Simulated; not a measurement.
MgTe (wurtzite, space group No. 186), DFT-PBE with PAW potentials, all energies at zero smearing, with the estimated change up to a 700 eV cutoff added, with one set of potentials and settings (totals compare only within such a set). Cell of 4 atoms (2 Mg, 2 Te): -17811.053 eV.

| element | reference phase | E (eV/atom) |
|---|---|---|
| Mg | P6_3/mmc, 2 atoms in the cell | -1923.8026 |
| Te | P3_221, 3 atoms in the cell | -6979.9590 |

Formation energy per atom, worked out: (-17811.053 − 2×(-1923.8026) − 2×(-6979.9590))/4 = -0.882 eV/atom (-85 kJ per mol of atoms), at 0 K, without zero-point energy or fitted corrections.

Measured, for comparison: ΔH_f (eV/atom) -1.08 [room temperature; 298 K; as given in Yubo Zhang, Daniil A. Kitchaev, Julia Yang et al., npj Computational Materials (2018), doi:10.1038/s41524-018-0065-z] against -0.88. The calculation is for a static lattice.

Space group P6_3mc (wurtzite). Symmetry was held in the PBE relaxation; of distortions, only those at the zone centre were tested. The references are the lowest solids computed at this level, not always the standard phases. Scalar-relativistic: spin–orbit coupling is off unless named, which matters more the heavier the elements.

Potentials: the later of the program's two PAW sets.
